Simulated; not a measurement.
According to r²SCAN (plane waves, PAW), Si3Ru2 in the orthorhombic phase (Pbcn; Pearson symbol oP40) relaxes to a = 11.085 Å, b = 8.946 Å, c = 5.537 Å. Against the elements it lies at -0.63 eV/atom, with no fitted shifts.

It is gapped at this level: 0.66 eV (direct). The valence maximum lies at Γ and the conduction minimum at Γ.

Measured, for comparison: ΔH_f (eV/atom) -0.63 [room temperature; 298 K; as given in Amanda Wang, Ryan Kingsbury, Matthew McDermott et al., Scientific Reports (2021), doi:10.1038/s41598-021-94550-5] against -0.63. The calculation is for a static lattice.

The first step of the workflow began from a Materials Project structure, measured or hypothetical; the Crystallography Open Database files this formula in space group No. 60, but the cells were not matched. Its standing as an ambient phase is unchecked. The cell was relaxed with r²SCAN under the symmetry of its start; whether a distortion lowers the energy is not shown. The run is not spin-polarised. The references are the lowest solids computed at this level, not always the standard phases. Spin–orbit coupling is left out wherever it is not named.

Potentials: the later of the program's two PAW sets.
